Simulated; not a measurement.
With HSE06 (plane waves, PAW), SrTe in the rock salt structure (Fm-3m) relaxes to a = 6.696 Å. Sr has 6 nearest neighbours from 3.35 Å (octahedral); Te has 6 nearest neighbours from 3.35 Å (octahedral).

It is gapped at this level: 2.48 eV (indirect). The valence maximum lies at Γ and the conduction minimum at X (3 equivalent valleys).

The bulk modulus is 34.3 GPa. Bader charges are Sr +1.49, Te -1.49 e.

Measured, for comparison: a (Å) 6.659 [temperature not stated; as given in S. C. Rakesh Roshan, N. Yedukondalu, Rajmohan Muthaiah et al., ACS Applied Energy Materials (2021), arXiv:2110.13857] against 6.696; B₀ (GPa) 39.5 [temperature not stated; as given in S. C. Rakesh Roshan, N. Yedukondalu, Rajmohan Muthaiah et al., ACS Applied Energy Materials (2021), arXiv:2110.13857] against 34.3. The calculation is for a static lattice.

Symmetry was held in the HSE06 relaxation. The hybrid was solved on a coarse mesh, the path and, where they were found, the r²SCAN edge points; its band edges are the extreme levels among these. Spin–orbit coupling is left out wherever it is not named.

Potentials: the later of the program's two PAW sets.
